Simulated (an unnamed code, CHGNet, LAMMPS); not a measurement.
How well does each level of theory give the lattice constant a of A-type hexagonal La2O3?

Reference value: 3.934 Å (measured, 300 K, not corrected to a static lattice, our sources range from 3.934 to 3.940; as tabulated in Santana et al. (2016), arXiv:1608.06321).

Task: What do ionic model grimes2000, CHGNet 0.3.0, LDA, PBE, PBE+SOC, PBEsol, PBE-D4, rVV10, r²SCAN, r²SCAN+SOC, HSE06, PBE0 give, and how far is each from the reference?

Result: 
```json
[
 {"level (code)": "ionic model grimes2000 (shell model, LAMMPS)", "value (Å)": "3.908", "difference (%)": "-0.66"},
 {"level (code)": "CHGNet 0.3.0", "value (Å)": "3.922", "difference (%)": "-0.31"},
 {"level (code)": "LDA (unnamed code)", "value (Å)": "3.883", "difference (%)": "-1.30"},
 {"level (code)": "PBE (unnamed code)", "value (Å)": "3.941", "difference (%)": "+0.18"},
 {"level (code)": "PBE+SOC (unnamed code)", "value (Å)": "3.940", "difference (%)": "+0.15"},
 {"level (code)": "PBEsol (unnamed code)", "value (Å)": "3.906", "difference (%)": "-0.71"},
 {"level (code)": "PBE-D4 (unnamed code)", "value (Å)": "3.920", "difference (%)": "-0.36"},
 {"level (code)": "rVV10 (unnamed code)", "value (Å)": "3.960", "difference (%)": "+0.66"},
 {"level (code)": "r²SCAN (unnamed code)", "value (Å)": "3.935", "difference (%)": "+0.03"},
 {"level (code)": "r²SCAN+SOC (unnamed code)", "value (Å)": "3.935", "difference (%)": "+0.03"},
 {"level (code)": "HSE06 (unnamed code)", "value (Å)": "3.919", "difference (%)": "-0.38"},
 {"level (code)": "PBE0 (unnamed code)", "value (Å)": "3.920", "difference (%)": "-0.36"}
]
```

The reference is not for a static lattice or low temperature, so close values are not ranked against it.

The reference isn't brought to a static lattice, while the calculations are for one, so the differences are not the levels' errors alone.  Cutoffs and k meshes differ between the levels. The unnamed code's density-functional and Hartree–Fock values are scalar-relativistic unless marked +SOC, with PAW data made under PBE.

Empirical potentials (ionic model grimes2000) are fitted to chosen data: where that held the value shown, agreement is built in, and what lay outside the fit can be far off. Machine-learned potentials (CHGNet 0.3.0) are trained on DFT data: a solid inside that data is no test of them.

Differences are worked out from the printed values.

The unnamed code is a first-principles code.
